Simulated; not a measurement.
**Bulk modulus B0 of some bcc solids**

Method: RPBE (PAW). References are measured values corrected to a static lattice or taken at low temperature (these still hold zero-point motion).

Values in GPa.

| solid | reference | RPBE | error (%) |
|---|---|---|---|
| bcc V | 161 | 172 | +6.8 |
| bcc Cs | 2.11 (2.11–2.35) | 1.65 | -22 |
| bcc Fe | 174 | 160 | -8.0 |
| bcc W | 312 (300–328) | 293 | -6.1 |
| bcc Na | 7.9 | 7.03 | -11.0 |
| bcc K | 3.75 | 3.11 | -17.1 |
| bcc Ta | 198 | 186 | -6.1 |

Over these 7 solids the mean error is -9.0 %, the mean absolute error 11.0 % (median 8.0 %), and the worst case bcc Cs at -22 %; the value is too low in 6 of 7 cases.

All these references are brought to a static lattice.

Spin–orbit coupling is left out, also for the solids with elements from indium on (bcc Cs, bcc W, bcc Ta); its size isn't shown.

Brackets give the range of our sources, which can hold other temperatures.

Differences are worked out from the printed values.

Each level is taken at its own relaxed cell. For bcc Cs, RPBE's cell is over a tenth larger in volume than the published one: the phase is the same, and RPBE overexpands this soft metal, which goes with its low bulk modulus. For bcc Fe the fit is less certain than for the others: fitting the pressures instead of the energies gives 156 GPa. The program's density-functional and Hartree–Fock values are scalar-relativistic unless marked +SOC, with PAW data made under PBE.

The program's runs of these crystals have no spin polarisation, but for bcc Fe.

Density-functional runs with spin start from parallel moments for bcc Fe.

Not in this set, of the bcc solids with a reference value in our tables and a result at some level: 4 for no value at RPBE (not run, a failed fit, an unstable or unbound cell, or a value held back for tests); 2 for sources at odds (antiferromagnetic bcc Cr, bcc Rb). These can be a level's worst cases. Layered and molecular crystals are counted apart. The metals Ce to Yb are counted apart.

References as tabulated in Levämäki et al. (2014), arXiv:1402.3671; doi:10.1021/acs.jctc.3c00612; Mejia-Rodriguez and Trickey (2018), arXiv:1807.09216.
